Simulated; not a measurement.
# SiPH (singlet): wave-function methods side by side at distance Si1–P2 = 3.343 Å, 6-31G, part 2 of 2

Gaussian basis; 6-31G, core rule «outside noble gas», up to 10 orbitals frozen. Earlier steps stand in the parts before.

### 10 CCSDTQ on UHF

Contents of in.yaml:

```yaml
crystal:
  periodic: [false, false, false]
  atoms:
    - {symbol: Si, position_ang: [0.000000, -0.411095, 1.989271]}
    - {symbol: P, position_ang: [0.000000, -0.448377, -1.353521]}
    - {symbol: H, position_ang: [0.000000, 0.859472, -0.635750]}
basis:
  gaussian: {orbitals: 6-31G}
magnetization: {spin_polarized: true, initial_magnetization: 0}
correlation: {method: ccsdtq, electrons: outside_noble_gas}
```

On the command line:

```sh
$ dft run in.yaml --threads 2 --pin off --events-out ev --progress --plain --max-ram 24576MiB --backend cuda --devices 0, --max-vram 18GiB
```

The log of the run (excerpt; [...] marks lines left out):

```text
Functional definition: HF
  name "HF"
  cite "Fock, Z. Phys. 61, 126 (1930) doi:10.1007/BF01340294"
  parent pbe
[...]
556 factors; integrals over basis functions are off by at most 8.2e-8 eV
[...]
mean field -17145.12431930 eV, -630.0716973515 hartree, gradient 2.2e-6 eV, S^2 1.850879; 33 other end points of the search recorded, 0 dependent functions left out
determinant -17145.12431930 eV, -630.0716973515 hartree, with singles and doubles -17147.17225922 eV, -630.1469577557 hartree
determinant -17145.01438480 eV, -630.0676573333 hartree, with singles and doubles -17147.07547323 eV, -630.1434009361 hartree
determinant -17144.95998293 eV, -630.0656581016 hartree, with singles and doubles -17146.86173893 eV, -630.1355463455 hartree
determinant -17144.05300737 eV, -630.0323273645 hartree, with singles and doubles -17146.94587235 eV, -630.1386381915 hartree
[...]
determinant -17141.80593290 eV, -629.9497489007 hartree, with singles and doubles -17147.49986183 eV, -630.1589969294 hartree
determinant -17143.76523284 eV, -630.0217518456 hartree, with singles and doubles -17147.15849071 eV, -630.1464517722 hartree
determinant -17143.76523284 eV, -630.0217518456 hartree, with singles and doubles -17147.24027529 eV, -630.1494573001 hartree
determinant -17141.43716589 eV, -629.9361969630 hartree, with singles and doubles -17146.98085447 eV, -630.1399237608 hartree
10 core orbitals not correlated: weight in the atoms' cores, before any rotation towards them, 1.000 or more for the frozen orbitals, at most 0.000 for the correlated occupied ones
reference -17145.12431930 eV, -630.0716973515 hartree; 5, 5 occupied and 13, 13 virtual orbitals, 556 factors
second order -1.34627941 eV of doubles, -0.00000000 eV of singles
cycle   1  -1.72459052 eV  change   -3.8e-1 eV  update   6.9e-2
[...]
cycle   6  -2.26913724 eV  change    3.3e-7 eV  update   8.9e-7
Total energy: -17147.39345654 eV, -630.1550866071 hartree
```

It took 2.5 min on 1 × H100 (card shared with other runs) with 2 threads of AMD EPYC 7R13, shared host; peak host memory 0.86 GiB.

From the report: ⟨S²⟩ of the determinant 1.851 (pure singlet: 0.00); correlation -2.2691 eV; T1 0.101; largest double amplitude 0.50. The determinant of CCSDTQ (⟨S²⟩ 1.85) is far from a pure spin state, so its energy mixes those of several spin states; high orders of coupled cluster remove much of that, low ones don't.

### 11 CASSCF and MRCISD+Q, 2 electrons in 2 orbitals

in.yaml: that of step 10 with these lines changed.

```diff
@@ -8,3 +8,2 @@
   gaussian: {orbitals: 6-31G}
-magnetization: {spin_polarized: true, initial_magnetization: 0}
-correlation: {method: ccsdtq, electrons: outside_noble_gas}
+correlation: {method: fic_mrcisd_q, electrons: outside_noble_gas, active_space: {window: {electrons: 2, orbitals: 2}}}
```

On the command line:

```sh
$ dft run in.yaml --threads 1 --pin off --events-out ev --progress --plain --max-ram 4096MiB --backend cpu
```

The log of the run (excerpt; [...] marks lines left out):

```text
Functional definition: HF
  name "HF"
  cite "Fock, Z. Phys. 61, 126 (1930) doi:10.1007/BF01340294"
  parent pbe
[...]
312 factors; integrals over basis functions are off by at most 2.7e-4 eV
[...]
mean field -17142.29491066 eV, -629.9677185020 hartree, gradient 2.9e-6 eV, S^2 0.000000; 20 other end points of the search recorded, 0 dependent functions left out; unrestricted orbitals would lower it
reference -17142.29491066 eV, -629.9677185020 hartree; 15, 15 occupied and 13, 13 virtual orbitals, 312 factors
state -17143.84473973 eV, -630.0246736697 hartree
contracted CI cycle   1: correlation 0.00000000 eV, 0.0000000000 hartree, residual 9.38e0 eV
contracted CI cycle   2: correlation -2.77518995 eV, -0.1019863496 hartree, residual 2.17e0 eV
contracted CI cycle   3: correlation -2.99306323 eV, -0.1099930451 hartree, residual 9.22e-1 eV
contracted CI cycle   4: correlation -3.03095814 eV, -0.1113856572 hartree, residual 4.05e-1 eV
contracted CI cycle   5: correlation -3.03790114 eV, -0.1116408076 hartree, residual 1.53e-1 eV
contracted CI cycle   6: correlation -3.03874419 eV, -0.1116717892 hartree, residual 5.26e-2 eV
contracted CI cycle   7: correlation -3.03884615 eV, -0.1116755363 hartree, residual 1.82e-2 eV
contracted CI cycle   8: correlation -3.03886118 eV, -0.1116760887 hartree, residual 8.83e-3 eV
contracted CI cycle   9: correlation -3.03886615 eV, -0.1116762711 hartree, residual 5.43e-3 eV
contracted CI cycle  10: correlation -3.03886780 eV, -0.1116763319 hartree, residual 2.73e-3 eV
contracted CI cycle  11: correlation -3.03886829 eV, -0.1116763497 hartree, residual 1.75e-3 eV
contracted CI cycle  12: correlation -3.03886844 eV, -0.1116763553 hartree, residual 7.42e-4 eV
contracted CI cycle  13: correlation -3.03886846 eV, -0.1116763561 hartree, residual 2.75e-4 eV
state -17143.84473973 eV, -630.0246736697 hartree; corrected -17147.49973046 eV, -630.1589921018 hartree
Total energy: -17147.49973046 eV, -630.1589921018 hartree
```

Wall time 1.6 s (1 thread of AMD EPYC 7R13, shared host).

From the report: 4 determinants; active occupations 1.26, 0.74.

### 12 CASSCF and NEVPT2, 2 electrons in 2 orbitals

in.yaml: that of step 11 with these lines changed.

```diff
@@ -8,2 +8,2 @@
   gaussian: {orbitals: 6-31G}
-correlation: {method: fic_mrcisd_q, electrons: outside_noble_gas, active_space: {window: {electrons: 2, orbitals: 2}}}
+correlation: {method: sc_nevpt2, electrons: outside_noble_gas, active_space: {window: {electrons: 2, orbitals: 2}}}
```

Same command.

The log of the run (excerpt; [...] marks lines left out):

```text
Functional definition: HF
  name "HF"
  cite "Fock, Z. Phys. 61, 126 (1930) doi:10.1007/BF01340294"
  parent pbe
[...]
312 factors; integrals over basis functions are off by at most 2.7e-4 eV
[...]
mean field -17142.29491066 eV, -629.9677185020 hartree, gradient 2.9e-6 eV, S^2 0.000000; 20 other end points of the search recorded, 0 dependent functions left out; unrestricted orbitals would lower it
reference -17142.29491066 eV, -629.9677185020 hartree; 15, 15 occupied and 13, 13 virtual orbitals, 312 factors
state -17143.84473973 eV, -630.0246736697 hartree
state -17143.84473973 eV, -630.0246736697 hartree; corrected -17146.21391288 eV, -630.1117391772 hartree
Total energy: -17146.21391288 eV, -630.1117391772 hartree
```

It took 1.6 s on 1 thread of AMD EPYC 7R13, shared host.

From the report: 4 determinants; active occupations 1.26, 0.74.

### 13 CASSCF and MRCISD+Q, 10 electrons in 9 orbitals

in.yaml: that of step 12 with these lines changed.

```diff
@@ -8,2 +8,2 @@
   gaussian: {orbitals: 6-31G}
-correlation: {method: sc_nevpt2, electrons: outside_noble_gas, active_space: {window: {electrons: 2, orbitals: 2}}}
+correlation: {method: fic_mrcisd_q, electrons: outside_noble_gas, active_space: {window: {electrons: 10, orbitals: 9}, shells: [{species: H, l: s, shell: 1}, {species: P, l: s, shell: 3}, {species: P, l: p, shell: 3}, {species: Si, l: s, shell: 3}, {species: Si, l: p, shell: 3}]}}
```

The command is unchanged.

The log of the run (excerpt; [...] marks lines left out):

```text
Functional definition: HF
  name "HF"
  cite "Fock, Z. Phys. 61, 126 (1930) doi:10.1007/BF01340294"
  parent pbe
[...]
556 factors; integrals over basis functions are off by at most 8.2e-8 eV
[...]
mean field -17142.29505054 eV, -629.9677236424 hartree, gradient 1.7e-6 eV, S^2 0.000000; 20 other end points of the search recorded, 0 dependent functions left out; unrestricted orbitals would lower it
reference -17142.29505054 eV, -629.9677236424 hartree; 15, 15 occupied and 13, 13 virtual orbitals, 556 factors
state -17146.41961535 eV, -630.1192986035 hartree
contracted CI cycle   1: correlation 0.00000000 eV, 0.0000000000 hartree, residual 6.03e0 eV
contracted CI cycle   2: correlation -0.91393171 eV, -0.0335863710 hartree, residual 1.35e0 eV
contracted CI cycle   3: correlation -0.95674955 eV, -0.0351598974 hartree, residual 2.90e-1 eV
contracted CI cycle   4: correlation -0.95868311 eV, -0.0352309546 hartree, residual 7.05e-2 eV
contracted CI cycle   5: correlation -0.95879025 eV, -0.0352348919 hartree, residual 1.64e-2 eV
contracted CI cycle   6: correlation -0.95879687 eV, -0.0352351352 hartree, residual 4.37e-3 eV
contracted CI cycle   7: correlation -0.95879732 eV, -0.0352351516 hartree, residual 1.15e-3 eV
state -17146.41961535 eV, -630.1192986035 hartree; corrected -17147.40534030 eV, -630.1555233272 hartree
Total energy: -17147.40534030 eV, -630.1555233272 hartree
Checks for a lower state left out: starts, orbital_swaps
```

Wall time 4.5 s (1 thread of AMD EPYC 7R13, shared host); peak memory 0.35 GiB.

From the report: 8,036 determinants; active occupations 1.99, 1.96, 1.96, 1.64, 1.33, 0.68, 0.37, 0.04, 0.04.

### 14 CASSCF and NEVPT2, 10 electrons in 9 orbitals

Contents of in.yaml:

```yaml
crystal:
  periodic: [false, false, false]
  atoms:
    - {symbol: Si, position_ang: [0.000000, -0.411095, 1.989271]}
    - {symbol: P, position_ang: [0.000000, -0.448377, -1.353521]}
    - {symbol: H, position_ang: [0.000000, 0.859472, -0.635750]}
basis:
  gaussian: {orbitals: 6-31G}
correlation: {method: sc_nevpt2, electrons: outside_noble_gas, active_space: {window: {electrons: 10, orbitals: 9}, shells: [{species: H, l: s, shell: 1}, {species: P, l: s, shell: 3}, {species: P, l: p, shell: 3}, {species: Si, l: s, shell: 3}, {species: Si, l: p, shell: 3}]}}
```

The command is unchanged.

The log of the run (excerpt; [...] marks lines left out):

```text
Functional definition: HF
  name "HF"
  cite "Fock, Z. Phys. 61, 126 (1930) doi:10.1007/BF01340294"
  parent pbe
[...]
556 factors; integrals over basis functions are off by at most 8.2e-8 eV
[...]
mean field -17142.29505054 eV, -629.9677236424 hartree, gradient 1.7e-6 eV, S^2 0.000000; 20 other end points of the search recorded, 0 dependent functions left out; unrestricted orbitals would lower it
reference -17142.29505054 eV, -629.9677236424 hartree; 15, 15 occupied and 13, 13 virtual orbitals, 556 factors
state -17146.41961535 eV, -630.1192986035 hartree
state -17146.41961535 eV, -630.1192986035 hartree; corrected -17147.10461863 eV, -630.1444720096 hartree
Total energy: -17147.10461863 eV, -630.1444720096 hartree
Checks for a lower state left out: starts, orbital_swaps
```

It took 3.1 s on 1 thread of AMD EPYC 7R13, shared host.

From the report: 8,036 determinants; active occupations 1.99, 1.96, 1.96, 1.64, 1.33, 0.68, 0.37, 0.04, 0.04.

### 15 Full CI

Contents of in.yaml:

```yaml
crystal:
  periodic: [false, false, false]
  atoms:
    - {symbol: Si, position_ang: [0.000000, -0.411095, 1.989271]}
    - {symbol: P, position_ang: [0.000000, -0.448377, -1.353521]}
    - {symbol: H, position_ang: [0.000000, 0.859472, -0.635750]}
basis:
  gaussian: {orbitals: 6-31G}
correlation: {method: fci, electrons: outside_noble_gas}
```

On the command line:

```sh
$ dft run in.yaml --threads 2 --pin off --events-out ev --progress --plain --max-ram 24576MiB --backend cuda --devices 0, --max-vram 18GiB
```

The log of the run (excerpt; [...] marks lines left out):

```text
Functional definition: HF
  name "HF"
  cite "Fock, Z. Phys. 61, 126 (1930) doi:10.1007/BF01340294"
  parent pbe
[...]
556 factors; integrals over basis functions are off by at most 8.2e-8 eV
[...]
mean field -17142.29505054 eV, -629.9677236424 hartree, gradient 1.7e-6 eV, S^2 0.000000; 20 other end points of the search recorded, 0 dependent functions left out; unrestricted orbitals would lower it
determinant -17142.29505054 eV, -629.9677236424 hartree, with singles and doubles -17145.01011888 eV, -630.0675005636 hartree
determinant -17141.99033292 eV, -629.9565254766 hartree, with singles and doubles -17144.00709059 eV, -630.0306399538 hartree
determinant -17141.55224630 eV, -629.9404260901 hartree, with singles and doubles -17144.26949423 eV, -630.0402831097 hartree
determinant -17141.43716589 eV, -629.9361969630 hartree, with singles and doubles -17146.98358784 eV, -630.1400242101 hartree
determinant -17141.21850877 eV, -629.9281614622 hartree, with singles and doubles -17143.81507219 eV, -630.0235834078 hartree
[...]
unrestricted determinant -17144.05300737 eV, -630.0323273644 hartree, S^2 1.7008
10 core orbitals not correlated: weight in the atoms' cores, before any rotation towards them, 1.000 or more for the frozen orbitals, at most 0.000 for the correlated occupied ones
reference -17142.29505054 eV, -629.9677236424 hartree; 5, 5 occupied and 13, 13 virtual orbitals, 556 factors
state -17147.41757500 eV, -630.1559729442 hartree
10 core orbitals not correlated: weight in the atoms' cores, before any rotation towards them, 1.000 or more for the frozen orbitals, at most 0.000 for the correlated occupied ones
state -17147.41975099 eV, -630.1560529102 hartree
Total energy: -17147.41975099 eV, -630.1560529102 hartree
```

Run time: 31 s. Hardware: 1 × H100 (card shared with other runs) with 2 threads of AMD EPYC 7R13, shared host; peak host memory 0.8 GiB.

From the report: 36,719,424 determinants, symmetry A'.

### 16 How many determinants matter

Natural occupations of the FCI state about the gap (report; correlated orbitals 1 to 10): 1.981, 1.951, 1.945, 1.667, 1.345, 0.649, 0.331, 0.045, 0.040, 0.009. The count of effectively unpaired electrons, Σ n²(2 − n)², is 2.20; a single determinant of this spin has 0.

### 17 The ladder

The yardstick is full CI for this spin, exact in this basis with these frozen cores. Rows without a time are mean-field rows or come out of runs for another level: lower rungs of the coupled-cluster runs, CASSCF and MRCISD of the multireference runs, or the Hartree-Fock search.

Differences are taken before rounding.

| method | energy from the lowest RHF (kcal/mol) | from FCI (kcal/mol) | time |
| --- | --- | --- | --- |
| UHF | -65.24 | +52.94 |  |
| RMP2 | -103.72 | +14.46 |  |
| UMP2 | -96.29 | +21.89 |  |
| CISD | -77.69 | +40.49 | 0.78 s |
| RCCSD | -111.55 | +6.63 |  |
| UCCSD | -114.12 | +4.07 |  |
| RCCSD(T) | -121.03 | -2.85 | 2.3 s |
| UCCSD(T) | -115.47 | +2.71 | 17 s |
| BCCD(T) | -121.61 | -3.42 | 2.4 s |
| RCCSDT | -118.62 | -0.43 |  |
| UCCSDT | -116.75 | +1.44 |  |
| RCCSDT(Q) | -118.56 | -0.38 | 3.9 s |
| UCCSDT(Q) | -117.03 | +1.15 | 28 s |
| RCCSDTQ | -118.13 | +0.05 | 26 s |
| UCCSDTQ | -117.58 | +0.61 | 2.5 min (GPU) |
| CASSCF pair | -35.74 | +82.44 |  |
| NEVPT2 pair | -90.37 | +27.81 | 1.6 s |
| MRCISD pair | -105.82 | +12.36 |  |
| MRCISD+Q pair | -120.03 | -1.84 | 1.6 s |
| CASSCF valence | -95.12 | +23.06 |  |
| NEVPT2 valence | -110.91 | +7.27 | 3.1 s |
| MRCISD valence | -117.23 | +0.95 |  |
| MRCISD+Q valence | -117.85 | +0.33 | 4.5 s |
| FCI | -118.18 | 0 | 31 s (GPU) |

Some runs used a GPU and others CPU threads alone; cost is compared among the CPU runs only.

Among the levels timed on like hardware, those that no quicker one beats, quickest first: CISD (0.78 s, +40.49 kcal/mol); MRCISD+Q pair (1.6 s, -1.84 kcal/mol); RCCSDT(Q) (3.9 s, -0.38 kcal/mol); MRCISD+Q valence (4.5 s, +0.33 kcal/mol); RCCSDTQ (26 s, +0.05 kcal/mol).

Left out of the table: RHF (another determinant or state than the rows shown).

CASSCF pair lies 1.28 eV above UHF, so part of its miss isn't dynamic correlation: the space may lack open shells that UHF holds, or stand on another state.

The program flags RCCSD(T), BCCD(T), RCCSDT(Q), RCCSDTQ as in doubt (see the logs), so those rows may rest on another solution.

### 18 Results

The summary covers parts 1 to 2.

| quantity | value |
| --- | --- |
| FCI from the RHF energy | -5.1248 eV |
| RMP2 from FCI | +14.46 kcal/mol |
| UMP2 from FCI | +21.89 kcal/mol |
| RCCSD from FCI | +6.63 kcal/mol |
| RCCSD(T) from FCI | -2.85 kcal/mol |
| UCCSD(T) from FCI | +2.71 kcal/mol |
| RCCSDT(Q) from FCI | -0.38 kcal/mol |
| UCCSDT(Q) from FCI | +1.15 kcal/mol |
| NEVPT2 pair from FCI | +27.81 kcal/mol |
| MRCISD+Q pair from FCI | -1.84 kcal/mol |
| NEVPT2 valence from FCI | +7.27 kcal/mol |
| levels within 1 kcal/mol (43 meV) | RCCSDT, RCCSDT(Q), RCCSDTQ, UCCSDTQ, MRCISD valence, MRCISD+Q valence |
| T1 diagnostic | 0.036 |
| effectively unpaired electrons | 2.20 |

RCCSD(T) lands -2.85 kcal/mol from the yardstick (2.4 % of the correlation energy). CCSD(T) misses by -2.85 kcal/mol on the restricted determinant and by +2.71 kcal/mol on the unrestricted one; the two need not hold the same state or core. RCCSD(T), BCCD(T), RCCSDT, RCCSDT(Q), MRCISD+Q pair fall below full CI, which methods that aren't variational can do. The occupations show strong static correlation (2.2 unpaired electrons where one determinant has 0). Coupled cluster on one determinant still stays close here. Of the multireference levels listed MRCISD+Q valence comes nearest in total energy (+0.33 kcal/mol), which doesn't show that its space is the better one. Coupled cluster took another determinant than the lowest Hartree-Fock one. These misses are within one basis, not against nature.

RCCSDTQ reaches 0.05 kcal/mol from the reference in 26 s; the quickest level in the cost chart, CISD, takes 0.78 s and misses by 40.49 kcal/mol.
